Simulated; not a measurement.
# N₂H₄ (triplet): the correlation ladder at distance N1–H4 along a hydrogen transfer = 1.563 Å, cc-pVDZ, part 2 of 2

Gaussian basis; cc-pVDZ, core rule «outside noble gas», up to 2 orbitals frozen.

## Step 8: CCSDT(Q) on UHF

File in.yaml:

```yaml
crystal:
  periodic: [false, false, false]
  atoms:
    - {symbol: N, position_ang: [-1.258551, 0.013798, -0.027687]}
    - {symbol: H, position_ang: [-1.555830, 0.981632, -0.027687]}
    - {symbol: H, position_ang: [-1.555830, -0.388500, 0.852572]}
    - {symbol: H, position_ang: [0.304449, 0.013798, -0.027687]}
    - {symbol: N, position_ang: [1.344449, 0.013798, -0.027687]}
    - {symbol: H, position_ang: [1.613531, -0.990428, -0.027687]}
basis:
  gaussian: {orbitals: cc-pVDZ}
magnetization: {spin_polarized: true, initial_magnetization: 2}
correlation: {method: ccsdt_q, electrons: outside_noble_gas}
```

Run with:

```sh
dft run in.yaml --threads 1 --pin off --events-out ev --progress --plain --max-ram 2393MiB
```

The log of the run (excerpt; [...] marks lines left out):

```text
Functional definition: HF
  name "HF"
  cite "Fock, Z. Phys. 61, 126 (1930) doi:10.1007/BF01340294"
  parent pbe
[...]
897 factors; integrals over basis functions are off by at most 2.0e-7 eV
[...]
mean field -3023.68150172 eV, -111.1182456634 hartree, gradient 2.5e-6 eV, S^2 2.020246; 3 other end points of the search recorded, 0 dependent functions left out
determinant -3023.68150172 eV, -111.1182456634 hartree, with singles and doubles -3032.73270452 eV, -111.4508712309 hartree
determinant -3021.56780046 eV, -111.0405685746 hartree, with singles and doubles -3030.62783633 eV, -111.3735187519 hartree
determinant -3021.53636492 eV, -111.0394133400 hartree, with singles and doubles -3030.66138637 eV, -111.3747516930 hartree
2 core orbitals not correlated: weight in the atoms' cores, before any rotation towards them, 1.000 or more for the frozen orbitals, at most 0.000 for the correlated occupied ones
reference -3023.68150172 eV, -111.1182456634 hartree; 8, 6 occupied and 38, 40 virtual orbitals, 897 factors
second order -8.02309942 eV of doubles, -0.00000000 eV of singles
cycle   1  -8.75360298 eV  change   -7.3e-1 eV  update   6.4e-2
[...]
cycle  23  -9.24816217 eV  change    6.7e-7 eV  update   1.3e-6
perturbative correction -0.01368970 eV, -0.0005030870 hartree
Total energy: -3032.94335359 eV, -111.4586124417 hartree
```

Run time: 2.1 min. Hardware: 1 thread of Intel Xeon 6975P-C, shared host; peak memory 0.88 GiB.

From the report: ⟨S²⟩ of the determinant 2.020 (pure triplet: 2.00); correlation -9.2619 eV; T1 0.017; largest double amplitude 0.03.

## Step 9: CASSCF and MRCISD+Q, 4 electrons in 4 orbitals

in.yaml: that of step 8 with these lines changed.

```diff
@@ -11,3 +11,3 @@
   gaussian: {orbitals: cc-pVDZ}
-magnetization: {spin_polarized: true, initial_magnetization: 2}
-correlation: {method: ccsdt_q, electrons: outside_noble_gas}
+magnetization: {spin_polarized: false, initial_magnetization: 2}
+correlation: {method: fic_mrcisd_q, electrons: outside_noble_gas, active_space: {window: {electrons: 4, orbitals: 4}}}
```

Same command.

The log of the run (excerpt; [...] marks lines left out):

```text
Functional definition: HF
  name "HF"
  cite "Fock, Z. Phys. 61, 126 (1930) doi:10.1007/BF01340294"
  parent pbe
[...]
445 factors; integrals over basis functions are off by at most 1.5e-3 eV
[...]
mean field -3023.42057681 eV, -111.1086568496 hartree, gradient 1.6e-6 eV, S^2 2.000000; 0 other end points of the search recorded, 0 dependent functions left out
reference -3023.42057681 eV, -111.1086568496 hartree; 10, 8 occupied and 38, 40 virtual orbitals, 445 factors
state -3023.94822781 eV, -111.1280476663 hartree
contracted CI cycle   1: correlation 0.00000000 eV, 0.0000000000 hartree, residual 2.84e1 eV
contracted CI cycle   2: correlation -7.92767841 eV, -0.2913368081 hartree, residual 4.02e0 eV
contracted CI cycle   3: correlation -8.10948077 eV, -0.2980179217 hartree, residual 9.04e-1 eV
contracted CI cycle   4: correlation -8.11964810 eV, -0.2983915639 hartree, residual 2.24e-1 eV
contracted CI cycle   5: correlation -8.12036331 eV, -0.2984178475 hartree, residual 7.69e-2 eV
contracted CI cycle   6: correlation -8.12045216 eV, -0.2984211125 hartree, residual 3.20e-2 eV
contracted CI cycle   7: correlation -8.12046988 eV, -0.2984217640 hartree, residual 1.33e-2 eV
contracted CI cycle   8: correlation -8.12047272 eV, -0.2984218683 hartree, residual 4.94e-3 eV
contracted CI cycle   9: correlation -8.12047309 eV, -0.2984218817 hartree, residual 1.91e-3 eV
contracted CI cycle  10: correlation -8.12047314 eV, -0.2984218838 hartree, residual 7.74e-4 eV
state -3023.94822781 eV, -111.1280476663 hartree; corrected -3032.83330469 eV, -111.4545682191 hartree
Total energy: -3032.83330469 eV, -111.4545682191 hartree
```

Wall time 0.9 s (1 thread of Intel Xeon 6975P-C, shared host).

From the report: 36 determinants; active occupations 1.98, 1.00, 1.00, 0.02.

## Step 10: CASSCF and NEVPT2, 4 electrons in 4 orbitals

in.yaml: that of step 9 with these lines changed.

```diff
@@ -12,2 +12,2 @@
 magnetization: {spin_polarized: false, initial_magnetization: 2}
-correlation: {method: fic_mrcisd_q, electrons: outside_noble_gas, active_space: {window: {electrons: 4, orbitals: 4}}}
+correlation: {method: sc_nevpt2, electrons: outside_noble_gas, active_space: {window: {electrons: 4, orbitals: 4}}}
```

Launched as before.

The log of the run:

```text
Functional definition: HF
  name "HF"
  cite "Fock, Z. Phys. 61, 126 (1930) doi:10.1007/BF01340294"
  parent pbe
  exchange = exact_x
  correlation = 0
445 factors; integrals over basis functions are off by at most 1.5e-3 eV
mean field evaluation 1: about -3021.3543 eV, gradient 2.1e1 eV
mean field evaluation 2: about -3021.3966 eV, gradient 2.1e1 eV
mean field evaluation 4: about -3023.3200 eV, gradient 2.7e0 eV
mean field evaluation 8: about -3023.4167 eV, gradient 2.5e-1 eV
mean field evaluation 16: about -3023.4206 eV, gradient 1.6e-6 eV
mean field -3023.42057681 eV, -111.1086568496 hartree, gradient 1.6e-6 eV, S^2 2.000000; 0 other end points of the search recorded, 0 dependent functions left out
reference -3023.42057681 eV, -111.1086568496 hartree; 10, 8 occupied and 38, 40 virtual orbitals, 445 factors
state -3023.94822781 eV, -111.1280476663 hartree
state -3023.94822781 eV, -111.1280476663 hartree; corrected -3031.70177845 eV, -111.4129853967 hartree
Total energy: -3031.70177845 eV, -111.4129853967 hartree
```

Run time: 0.66 s. Hardware: 1 thread of Intel Xeon 6975P-C, shared host.

From the report: 36 determinants; active occupations 1.98, 1.00, 1.00, 0.02.

## Step 11: CASSCF and NEVPT2, 10 electrons in 10 orbitals

in.yaml: that of step 10 with these lines changed.

```diff
@@ -12,2 +12,2 @@
 magnetization: {spin_polarized: false, initial_magnetization: 2}
-correlation: {method: sc_nevpt2, electrons: outside_noble_gas, active_space: {window: {electrons: 4, orbitals: 4}}}
+correlation: {method: sc_nevpt2, electrons: outside_noble_gas, active_space: {window: {electrons: 10, orbitals: 10}, shells: [{species: H, l: s, shell: 1}, {species: "N", l: p, shell: 2}]}}
```

Same command.

The log of the run:

```text
Functional definition: HF
  name "HF"
  cite "Fock, Z. Phys. 61, 126 (1930) doi:10.1007/BF01340294"
  parent pbe
  exchange = exact_x
  correlation = 0
897 factors; integrals over basis functions are off by at most 2.0e-7 eV
mean field evaluation 1: about -3021.3543 eV, gradient 2.1e1 eV
mean field evaluation 2: about -3021.3966 eV, gradient 2.1e1 eV
mean field evaluation 4: about -3023.3201 eV, gradient 2.7e0 eV
mean field evaluation 8: about -3023.4167 eV, gradient 2.5e-1 eV
mean field evaluation 16: about -3023.4206 eV, gradient 1.6e-6 eV
mean field -3023.42061159 eV, -111.1086581279 hartree, gradient 1.6e-6 eV, S^2 2.000000; 0 other end points of the search recorded, 0 dependent functions left out
reference -3023.42061159 eV, -111.1086581279 hartree; 10, 8 occupied and 38, 40 virtual orbitals, 897 factors
state -3025.94907926 eV, -111.2015776010 hartree
state -3025.94907926 eV, -111.2015776010 hartree; corrected -3031.69867964 eV, -111.4128715175 hartree
Total energy: -3031.69867964 eV, -111.4128715175 hartree
Checks for a lower state left out: starts, orbital_swaps
```

Run time: 5.5 s. Hardware: 1 thread of Intel Xeon 6975P-C, shared host.

From the report: 63,504 determinants; active occupations 1.98, 1.98, 1.98, 1.97, 1.00, 1.00, 0.03, 0.02, 0.02, 0.02.

## Step 12: How many determinants matter

Natural occupations of the CASSCF valence state about the gap (report; correlated orbitals 2 to 10): 1.978, 1.977, 1.975, 1.001, 1.000, 0.025, 0.023, 0.021, 0.021. The count of effectively unpaired electrons, Σ n²(2 − n)², is 2.02; a single determinant of this spin has 2.

## Step 13: All levels against the top one

The yardstick is UCCSDT(Q), where the cluster series has nearly closed. Rows without a time come out of other runs: HF, MP2 and CCSD of CCSD(T), CCSDT of CCSDT(Q), CASSCF and MRCISD of the multireference runs.

Differences are taken before rounding.

```
        method  energy from the lowest RHF (meV)  from UCCSDT(Q) (meV)     time
           RHF                               0.0               +9522.8         
           UHF                            -260.9               +9261.9         
          RMP2                           -8285.7               +1237.1         
          UMP2                           -8284.0               +1238.8         
          CISD                           -8567.1                +955.7    7.5 s
         RCCSD                           -9310.3                +212.5         
         UCCSD                           -9314.3                +208.5         
      RCCSD(T)                           -9486.2                 +36.5    2.8 s
      UCCSD(T)                           -9487.2                 +35.6      3 s
       BCCD(T)                           -9486.8                 +36.0    3.2 s
        RCCSDT                           -9507.9                 +14.9         
        UCCSDT                           -9509.1                 +13.7         
     RCCSDT(Q)                           -9521.2                  +1.6  2.3 min
     UCCSDT(Q)                           -9522.8                     0  2.1 min
   CASSCF pair                            -527.7               +8995.1         
   NEVPT2 pair                           -8281.2               +1241.6   0.66 s
   MRCISD pair                           -8648.1                +874.7         
 MRCISD+Q pair                           -9412.7                +110.0    0.9 s
CASSCF valence                           -2528.5               +6994.3         
NEVPT2 valence                           -8278.1               +1244.7    5.5 s
```

Among the levels timed on like hardware and quicker than the yardstick, those that no quicker one beats, quickest first: NEVPT2 pair (0.66 s, +1241.6 meV); MRCISD+Q pair (0.9 s, +110.0 meV); RCCSD(T) (2.8 s, +36.5 meV); UCCSD(T) (3 s, +35.6 meV).

## Step 14: Summary of results

This closing draws on all 2 parts.

```
                         quantity                                                   value
   UCCSDT(Q) below the RHF energy                                              -9.5228 eV
              RMP2 from UCCSDT(Q)                                             +1237.1 meV
              UMP2 from UCCSDT(Q)                                             +1238.8 meV
             RCCSD from UCCSDT(Q)                                              +212.5 meV
          RCCSD(T) from UCCSDT(Q)                                               +36.5 meV
          UCCSD(T) from UCCSDT(Q)                                               +35.6 meV
         RCCSDT(Q) from UCCSDT(Q)                                                +1.6 meV
       NEVPT2 pair from UCCSDT(Q)                                             +1241.6 meV
     MRCISD+Q pair from UCCSDT(Q)                                              +110.0 meV
    NEVPT2 valence from UCCSDT(Q)                                             +1244.7 meV
levels within 1 kcal/mol (43 meV)  RCCSD(T), UCCSD(T), BCCD(T), RCCSDT, UCCSDT, RCCSDT(Q)
                    T1 diagnostic                                                   0.023
   effectively unpaired electrons                                                    2.02
```

What this shows: RCCSD(T) misses by +36.5 meV, 0.4 % of the correlation energy. One determinant dominates. Of the multireference levels listed MRCISD+Q pair comes nearest in total energy (+110.0 meV), which doesn't show that its space is the better one. These misses are within one basis, not against nature; the frozen cores of restricted and unrestricted runs differ, which can shift their rows.

UCCSD(T) reaches 35.6 meV from the reference in 3 s, where UCCSDT(Q) took 2.1 min; the quickest level in the cost chart, NEVPT2 pair, takes 0.66 s and misses by 1241.6 meV.
